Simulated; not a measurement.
Rock-salt NaF, relaxed (plane waves) with several semilocal functionals. Each gives its own volume and its own zone-centre TO phonon frequency:

```csv
level,V0 (Å³/atom),TO(Γ) frequency (cm⁻¹),ln V0,ln ω_TO
LDA,11.410,275.5,2.4345,5.6186
PBEsol,12.399,239.6,2.5176,5.4790
PBE,12.990,223.8,2.5642,5.4108
```

Problem. Fit a straight line to ln ω_TO against ln V0. What does it predict for r²SCAN, whose volume is 12.121 Å³/atom?

Solution. With x = ln V0 and y = ln ω_TO: means 2.50543 and 5.50280; Σ(Δx Δy) = -0.01391, Σ(Δx²) = 0.008633, so the slope is -1.61. At x = 2.4949 the line gives y = 5.50280 + (-1.61) × (2.4949 − 2.50543) = 5.5198, or 249.6 cm⁻¹. The run with r²SCAN gives 262.1 cm⁻¹, +5.0 % from the line. The rows used scatter about it by up to 0.4 %, while the largest value lies 23 % above the smallest.

Measured: 251 cm⁻¹ (measured, temperature not stated, not corrected to a static lattice, our sources range from 239 to 262; as tabulated in arXiv:2311.05107).

The program's density-functional and Hartree–Fock values are scalar-relativistic unless marked +SOC, with PAW data made under PBE.

The program is a quantum-chemistry and plane-wave code.
